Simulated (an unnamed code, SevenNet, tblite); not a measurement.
Tetradymite Bi₂Te₃, equilibrium lattice constant a

Reference value: 4.386 Å (measured, temperature not stated, not corrected to a static lattice; as tabulated in Luo et al. (2012), arXiv:1308.1523).

```tsv
level (code)	value (Å)	difference (%)
GFN2-xTB (tblite)	4.274	-2.55
SevenNet-0	4.448	+1.41
LDA (unnamed code)	4.353	-0.75
PBE (unnamed code)	4.448	+1.41
PBE-D3(BJ) (unnamed code)	4.387	+0.02
r²SCAN-D4 (unnamed code)	4.401	+0.34
PBE0 (unnamed code)	4.390	+0.09
```

Leaving aside GFN2-xTB (doubt noted below): The reference's temperature isn't stated, so close values are not ranked against it. Off by more than 1.25 %, or 1.75 % on the side where a correction would as a rule narrow the miss (bounds picked here): PBE (+1.41 %), SevenNet-0 (+1.41 %).

The reference isn't brought to a static lattice, while the calculations are for one, so the differences are not the levels' errors alone.  Density-functional levels without +SOC have no spin–orbit coupling. GFN2-xTB: the cell has another shape than the first-principles one, perhaps another minimum in the same group. GFN2-xTB: the method was fitted mainly to molecules. GFN2-xTB: the run uses a supercell at the zone centre in place of a k mesh. LDA: LDA has no dispersion term either, though it tends to give short spacings of layers, chains or molecules. PBE: for a layered or molecular solid the relaxed cell lies over 5 % above the published volume, where the minimum can be shallow. PBE, PBE0: the cell comes from a level without a dispersion term, which matters for the spacing of layers, chains or molecules. Cutoffs and k meshes differ between the levels. The unnamed code's density-functional and Hartree–Fock values are scalar-relativistic unless marked +SOC, with PAW data made under PBE.

Machine-learned potentials (SevenNet-0) are trained on DFT data: a solid inside that data is no test of them.

Differences are worked out from the printed values.

The unnamed code is a program for electronic structure.
